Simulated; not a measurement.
# Al₂H₃Cl: single points with varied inputs

Aim: run Al₂H₃Cl under a spread of inputs, and see what each costs and gives.

Computed with an electronic-structure code, Gaussian basis. Level: the settings change from run to run.

### Step 1. The molecule

The structure was relaxed beforehand with PBE0-D4 in a triple-zeta def2 set.

SMILES `[AlH2][AlH][Cl]`, 6 atoms, charge 0, spin multiplicity 1.

Atoms are counted from 1 here; the program's logs count them from 0.

Bond lengths: Al1–Al2 2.602 Å, Al1–H4 1.592 Å, Al1–H5 1.590 Å, Al2–Cl3 2.114 Å, Al2–H6 1.588 Å. Angles: Al2–Al1–H4 121.1°, Al2–Al1–H5 121.0°, H4–Al1–H5 117.9°, Al1–Al2–Cl3 116.9°, Al1–Al2–H6 129.0°, Cl3–Al2–H6 114.0°.

As a file:

```xyz
6
charge 0, multiplicity 1
Al   -0.89357    0.25524   -0.98836
Al    0.85936   -0.44090    0.80359
Cl    1.30649    0.97614    2.30715
H    -1.27986   -0.72263   -2.18433
H    -1.61306    1.67146   -0.92344
H     1.66274   -1.80341    0.93920
```

### Step 2. wB97X/def2-TZVPD

This run has a grid of angular degree 11.

File in.yaml:

```yaml
crystal:
  periodic: [false, false, false]
  atoms:
    - {symbol: Al, position_ang: [-0.893573, 0.255237, -0.988363]}
    - {symbol: Al, position_ang: [0.859361, -0.440896, 0.803590]}
    - {symbol: Cl, position_ang: [1.306493, 0.976144, 2.307152]}
    - {symbol: H, position_ang: [-1.279858, -0.722628, -2.184331]}
    - {symbol: H, position_ang: [-1.613061, 1.671457, -0.923444]}
    - {symbol: H, position_ang: [1.662738, -1.803414, 0.939195]}
basis:
  gaussian: {orbitals: def2-TZVPD, final_grid: {core_spheres: 5, valence_spheres: 4, degree: 11}}
hamiltonian: {xc: {name: wB97X}}
output: {forces: true}
```

On the command line:

```sh
$ dft run in.yaml --threads 2 --pin off --events-out ev --progress --plain --max-ram 4352MiB
```

What it wrote:

```text
Functional definition: wB97X
  name "wB97X"
  cite "Chai & Head-Gordon, J. Chem. Phys. 128, 084106 (2008) doi:10.1063/1.2834918"
  cite "Becke, J. Chem. Phys. 107, 8554 (1997) doi:10.1063/1.475007"
  parameter omega = 0.3/bohr
  parameter cx = 0.157706
  parameter cx1 = 0.726479
  parameter cx2 = 1.04760
  parameter cx3 = -5.70635
  parameter cx4 = 13.2794
  parameter css1 = -4.33879
  parameter css2 = 18.2308
  parameter css3 = -31.7430
  parameter css4 = 17.2901
  parameter cos1 = 2.37031
  parameter cos2 = -11.3995
  parameter cos3 = 6.58405
  parameter cos4 = -3.78132
  # The coefficients of nought are those of the uniform gas.
  exchange = spin_sum(e_x_unif_sr(omega)*poly(b97_u_x, 1 - cx, cx1, cx2, cx3, cx4)) + cx*exact_x_sr(omega)
      + exact_x_lr(omega)
  correlation = spin_sum(e_c_pw_same_spin*poly(b97_u_same, 1, css1, css2, css3, css4))
      + integral(e_c_pw_opposite_spin*poly(b97_u_opposite, 1, cos1, cos2, cos3, cos4))
988 factors; their error is unknown
325 factors; integrals over basis functions are off by at most 3.4e-5 eV
mean field evaluation 1: about -25765.6951 eV, gradient 1.7e1 eV
mean field evaluation 2: about -25766.5361 eV, gradient 1.1e1 eV
mean field evaluation 4: about -25766.7943 eV, gradient 4.4e-1 eV
mean field evaluation 8: about -25766.7990 eV, gradient 1.4e-2 eV
mean field evaluation 16: about -25766.7990 eV, gradient 1.5e-5 eV
mean field -25766.79901705 eV, -946.9123985130 hartree, gradient 1.4e-5 eV, S^2 0.000000; 0 other end points of the search recorded, 0 dependent functions left out
the calculation of the forces begins
reference -25766.79894853 eV, -946.9123959948 hartree; 23, 23 occupied and 136, 136 virtual orbitals, 988 factors
Total energy: -25766.79894853 eV, -946.9123959948 hartree
Atom 0 at    -0.893573     0.255237    -0.988363 Å, force     0.000301    -0.019162    -0.016634 eV/Å
Atom 1 at     0.859361    -0.440896     0.803590 Å, force    -0.002376    -0.023933    -0.016788 eV/Å
Atom 2 at     1.306493     0.976144     2.307152 Å, force     0.005091    -0.026224    -0.011889 eV/Å
Atom 3 at    -1.279858    -0.722628    -2.184331 Å, force     0.010812     0.066742     0.061667 eV/Å
Atom 4 at    -1.613061     1.671457    -0.923444 Å, force     0.037601    -0.083253    -0.007361 eV/Å
Atom 5 at     1.662738    -1.803414     0.939195 Å, force    -0.051429     0.085830    -0.008995 eV/Å
Dipole moment:    -0.110560    -0.179875    -0.259359 e Å
```

Wall time 3 s (2 threads of Arm Neoverse V2, shared host).

Largest force 0.100 eV/Å, dipole 1.61 D.

### Step 3. BHLYP/def2-SVP

Set apart from the defaults: coordinates scaled by 0.96, density fitting with def2-universal-jkfit, D3(BJ) with three-body dispersion.

File in.yaml:

```yaml
crystal:
  periodic: [false, false, false]
  atoms:
    - {symbol: Al, position_ang: [-0.857830, 0.245028, -0.948828]}
    - {symbol: Al, position_ang: [0.824987, -0.423260, 0.771446]}
    - {symbol: Cl, position_ang: [1.254233, 0.937098, 2.214866]}
    - {symbol: H, position_ang: [-1.228664, -0.693723, -2.096958]}
    - {symbol: H, position_ang: [-1.548539, 1.604599, -0.886506]}
    - {symbol: H, position_ang: [1.596228, -1.731278, 0.901627]}
basis:
  gaussian: {orbitals: def2-SVP, fitting: {mean_field: def2-universal-jkfit}}
hamiltonian: {xc: {name: BHLYP}, dispersion: d3bjatm}
output: {forces: true}
```

Launched as before.

What it wrote:

```text
Functional definition: BHLYP
  name "BHLYP"
  cite "Becke, J. Chem. Phys. 98, 1372 (1993) doi:10.1063/1.464304"
  cite "Becke, Phys. Rev. A 38, 3098 (1988) doi:10.1103/PhysRevA.38.3098"
  cite "Lee, Yang & Parr, Phys. Rev. B 37, 785 (1988) doi:10.1103/PhysRevB.37.785"
  parameter a = 0.5
  exchange = (1 - a)*b88_x + a*exact_x
  correlation = lyp_c
438 factors; integrals over basis functions are off by at most 3.8e-1 eV
mean field evaluation 1: about -25757.4791 eV, gradient 1.3e1 eV
mean field evaluation 2: about -25757.9221 eV, gradient 7.7e0 eV
mean field evaluation 4: about -25758.0863 eV, gradient 2.0e-1 eV
mean field evaluation 8: about -25758.0851 eV, gradient 1.2e-3 eV
mean field -25758.08509092 eV, -946.5921676340 hartree, gradient 6.5e-5 eV, S^2 0.000000; 0 other end points of the search recorded, 0 dependent functions left out
the calculation of the forces begins
reference -25758.08526771 eV, -946.5921741310 hartree; 23, 23 occupied and 46, 46 virtual orbitals, 438 factors
Total energy: -25758.28189651 eV, -946.5994001060 hartree
Atom 0 at    -0.857830     0.245028    -0.948828 Å, force     0.143209    -0.101849     0.116102 eV/Å
Atom 1 at     0.824987    -0.423260     0.771446 Å, force    -0.305106    -0.603852    -0.786410 eV/Å
Atom 2 at     1.254233     0.937098     2.214866 Å, force     0.376984     1.188385     1.261952 eV/Å
Atom 3 at    -1.228664    -0.693723    -2.096958 Å, force    -0.227317    -0.508461    -0.658209 eV/Å
Atom 4 at    -1.548539     1.604599    -0.886506 Å, force    -0.403347     0.774963     0.024397 eV/Å
Atom 5 at     1.596228    -1.731278     0.901627 Å, force     0.415577    -0.749186     0.042167 eV/Å
Dipole moment:    -0.079006    -0.120673    -0.179895 e Å
```

It took 0.75 s on 2 threads of Arm Neoverse V2, shared host.

Largest force 1.774 eV/Å, dipole 1.11 D.

### Step 4. wB97M-V/6-31G

Options: multiplicity 3.

File in.yaml:

```yaml
crystal:
  periodic: [false, false, false]
  atoms:
    - {symbol: Al, position_ang: [-0.893573, 0.255237, -0.988363]}
    - {symbol: Al, position_ang: [0.859361, -0.440896, 0.803590]}
    - {symbol: Cl, position_ang: [1.306493, 0.976144, 2.307152]}
    - {symbol: H, position_ang: [-1.279858, -0.722628, -2.184331]}
    - {symbol: H, position_ang: [-1.613061, 1.671457, -0.923444]}
    - {symbol: H, position_ang: [1.662738, -1.803414, 0.939195]}
basis:
  gaussian: {orbitals: 6-31G}
magnetization: {spin_polarized: true, initial_magnetization: 2}
hamiltonian: {xc: {name: wB97M-V}}
```

Launched as before.

What it wrote:

```text
Functional definition: wB97M-V
  name "wB97M-V"
  cite "Mardirossian & Head-Gordon, J. Chem. Phys. 144, 214110 (2016) doi:10.1063/1.4952647"
  cite "Becke, J. Chem. Phys. 107, 8554 (1997) doi:10.1063/1.475007"
  cite "Vydrov & Van Voorhis, J. Chem. Phys. 133, 244103 (2010) doi:10.1063/1.3521275"
  # Of w^i u^j: cxij and so on, Table III.
  parameter omega = 0.3/bohr
  parameter cx = 0.15
  parameter cx01 = 1.007
  parameter cx10 = 0.259
  parameter css00 = 0.443
  parameter css04 = -1.437
  parameter css10 = -4.535
  parameter css20 = -3.390
  parameter css43 = 4.278
  parameter cos00 = 1.000
  parameter cos10 = 1.358
  parameter cos20 = 2.924
  parameter cos21 = -8.812
  parameter cos60 = -1.390
  parameter cos61 = 9.142
  parameter b = 6.0
  parameter c = 0.01
  gx(w, u) = 1 - cx + cx01*u + cx10*w
  gss(w, u) = css00 + css04*u^4 + css10*w + css20*w^2 + css43*w^4*u^3
  gos(w, u) = cos00 + cos10*w + (cos20 + cos21*u)*w^2 + (cos60 + cos61*u)*w^6
  exchange = spin_sum(e_x_unif_sr(omega)*gx(b97_w, b97_u_x)) + cx*exact_x_sr(omega) + exact_x_lr(omega)
  correlation = spin_sum(e_c_pw_mod_same_spin*gss(b97_w, b97_u_same))
      + integral(e_c_pw_mod_opposite_spin*gos(b97_w_opposite, b97_u_opposite)) + vv10(b, c)
512 factors; integrals over basis functions are off by at most 1.4e-4 eV
220 factors; integrals over basis functions are off by at most 5.3e-6 eV
mean field evaluation 1: about -25757.9918 eV, gradient 1.0e1 eV
mean field evaluation 2: about -25758.7076 eV, gradient 6.8e0 eV
mean field evaluation 4: about -25759.0325 eV, gradient 3.3e-1 eV
mean field evaluation 8: about -25759.0694 eV, gradient 4.3e-2 eV
mean field evaluation 16: about -25759.0695 eV, gradient 1.6e-4 eV
mean field -25759.06946572 eV, -946.6283427408 hartree, gradient 6.6e-5 eV, S^2 2.002099; 0 other end points of the search recorded, 0 dependent functions left out
reference -25759.06952092 eV, -946.6283447694 hartree; 24, 22 occupied and 21, 23 virtual orbitals, 512 factors
Total energy: -25759.06952092 eV, -946.6283447694 hartree
```

Run time: 6.5 s. Hardware: 2 threads of Arm Neoverse V2, shared host.

⟨S²⟩ 2.002.

### Step 5. r2SCAN0/aug-pcseg-2

Set apart from the defaults: D3(BJ) dispersion, relativity set to scalar.

in.yaml: that of step 4 with these lines changed.

```diff
@@ -10,4 +10,4 @@
 basis:
-  gaussian: {orbitals: 6-31G}
-magnetization: {spin_polarized: true, initial_magnetization: 2}
-hamiltonian: {xc: {name: wB97M-V}}
+  gaussian: {orbitals: aug-pcseg-2}
+hamiltonian: {xc: {name: r2SCAN0}, dispersion: d3bj, pseudopotentials: {relativity: scalar}}
+output: {forces: true}
```

The command is unchanged.

What it wrote:

```text
Warning: the engine holds no damping parameters fitted to this dispersion correction and functional, so the run takes those fitted to r2scan0 beside the three-body term, which d3bj leaves out (hamiltonian.dispersion, under Limitations)
Functional definition: r2SCAN0
  name "r2SCAN0"
  cite "Bursch, Neugebauer, Ehlert & Grimme, J. Chem. Phys. 156, 134105 (2022) doi:10.1063/5.0086040"
  cite "Furness, Kaplan, Ning, Perdew & Sun, J. Phys. Chem. Lett. 11, 8208 (2020) doi:10.1021/acs.jpclett.0c02405"
  cite "Furness, Kaplan, Ning, Perdew & Sun, J. Phys. Chem. Lett. 11, 9248 (2020) doi:10.1021/acs.jpclett.0c03077"
  parent r2scan
  parameter a = 0.25
  parameter k0 = 0.174
  parameter k1 = 0.065
  parameter a1 = 4.9479
  exchange = (1 - a)*r2scan_x(k0 = k0, k1 = k1, a1 = a1) + a*exact_x
  correlation = r2scan_c
1204 factors; their error is unknown
mean field evaluation 1: about -25819.9243 eV, gradient 1.7e1 eV
mean field evaluation 2: about -25820.4610 eV, gradient 1.1e1 eV
mean field evaluation 4: about -25820.7495 eV, gradient 6.4e-1 eV
mean field evaluation 8: about -25820.8696 eV, gradient 1.3e-1 eV
mean field -25820.86966295 eV, -948.8994580995 hartree, gradient 4.8e-5 eV, S^2 0.000000; 0 other end points of the search recorded, 0 dependent functions left out
the calculation of the forces begins
reference -25820.86968331 eV, -948.8994588475 hartree; 23, 23 occupied and 196, 196 virtual orbitals, 1204 factors
Total energy: -25820.90782163 eV, -948.9008604049 hartree
Relativity: scalar
Atom 0 at    -0.893573     0.255237    -0.988363 Å, force    -0.084574     0.028859    -0.089561 eV/Å
Atom 1 at     0.859361    -0.440896     0.803590 Å, force     0.098008    -0.008287     0.120514 eV/Å
Atom 2 at     1.306493     0.976144     2.307152 Å, force    -0.034358    -0.114510    -0.120484 eV/Å
Atom 3 at    -1.279858    -0.722628    -2.184331 Å, force     0.033378     0.091014     0.106479 eV/Å
Atom 4 at    -1.613061     1.671457    -0.923444 Å, force     0.064418    -0.127598    -0.005117 eV/Å
Atom 5 at     1.662738    -1.803414     0.939195 Å, force    -0.076871     0.130523    -0.011830 eV/Å
Dipole moment:    -0.109322    -0.170360    -0.251593 e Å
```

Wall time 9 s (2 threads of Arm Neoverse V2, shared host); peak memory 0.59 GiB.

Largest force 0.170 eV/Å, dipole 1.55 D.

### Step 6. wB97X-V/def2-SVP

Set apart from the defaults: multiplicity 3, coordinates scaled by 0.92, high accuracy.

File in.yaml:

```yaml
crystal:
  periodic: [false, false, false]
  atoms:
    - {symbol: Al, position_ang: [-0.822087, 0.234818, -0.909294]}
    - {symbol: Al, position_ang: [0.790612, -0.405624, 0.739303]}
    - {symbol: Cl, position_ang: [1.201974, 0.898053, 2.122580]}
    - {symbol: H, position_ang: [-1.177469, -0.664818, -2.009584]}
    - {symbol: H, position_ang: [-1.484016, 1.537740, -0.849569]}
    - {symbol: H, position_ang: [1.529719, -1.659141, 0.864059]}
basis:
  gaussian: {orbitals: def2-SVP}
magnetization: {spin_polarized: true, initial_magnetization: 2}
hamiltonian: {xc: {name: wB97X-V}}
accuracy: high
output: {forces: true}
```

Launched as before.

What it wrote:

```text
Functional definition: wB97X-V
  name "wB97X-V"
  cite "Mardirossian & Head-Gordon, Phys. Chem. Chem. Phys. 16, 9904 (2014) doi:10.1039/C3CP54374A"
  cite "Becke, J. Chem. Phys. 107, 8554 (1997) doi:10.1063/1.475007"
  cite "Vydrov & Van Voorhis, J. Chem. Phys. 133, 244103 (2010) doi:10.1063/1.3521275"
  parameter omega = 0.3/bohr
  parameter cx = 0.167
  parameter cx1 = 0.603
  parameter cx2 = 1.194
  parameter css0 = 0.556
  parameter css1 = -0.257
  parameter cos0 = 1.219
  parameter cos1 = -1.850
  parameter b = 6.0
  parameter c = 0.01
  exchange = spin_sum(e_x_unif_sr(omega)*poly(b97_u_x, 1 - cx, cx1, cx2)) + cx*exact_x_sr(omega) + exact_x_lr(omega)
  correlation = spin_sum(e_c_pw_same_spin*poly(b97_u_same, css0, css1))
      + integral(e_c_pw_opposite_spin*poly(b97_u_opposite, cos0, cos1)) + vv10(b, c)
1349 factors; integrals over basis functions are off by at most 3.5e-9 eV
358 factors; integrals over basis functions are off by at most 2.0e-9 eV
mean field evaluation 1: about -25749.7658 eV, gradient 9.2e0 eV
mean field evaluation 2: about -25750.4262 eV, gradient 4.5e0 eV
mean field evaluation 4: about -25750.5974 eV, gradient 3.8e-1 eV
mean field evaluation 8: about -25750.6743 eV, gradient 8.1e-2 eV
mean field evaluation 16: about -25750.6745 eV, gradient 1.3e-4 eV
mean field -25750.67449941 eV, -946.3198334191 hartree, gradient 3.5e-8 eV, S^2 2.003275; 0 other end points of the search recorded, 0 dependent functions left out
the calculation of the forces begins
reference -25750.67449933 eV, -946.3198334165 hartree; 24, 22 occupied and 45, 47 virtual orbitals, 1349 factors
Total energy: -25750.67449933 eV, -946.3198334165 hartree
Atom 0 at    -0.822087     0.234818    -0.909294 Å, force     0.025390    -0.078007    -0.022035 eV/Å
Atom 1 at     0.790612    -0.405624     0.739303 Å, force    -0.652581    -1.059682    -1.533646 eV/Å
Atom 2 at     1.201974     0.898053     2.122580 Å, force     0.621357     2.854000     2.680556 eV/Å
Atom 3 at    -1.177469    -0.664818    -2.009584 Å, force    -0.140096    -1.758116    -1.414800 eV/Å
Atom 4 at    -1.484016     1.537740    -0.849569 Å, force    -0.682431     2.088039     0.579528 eV/Å
Atom 5 at     1.529719    -1.659141     0.864059 Å, force     0.828362    -2.046235    -0.289603 eV/Å
Dipole moment:     0.061925    -0.134005    -0.008670 e Å
```

Run time: 39 s. Hardware: 2 threads of Arm Neoverse V2, shared host; peak memory 0.61 GiB.

Largest force 3.964 eV/Å, dipole 0.71 D, ⟨S²⟩ 2.003.

(Part 1 of 2 ends here.)
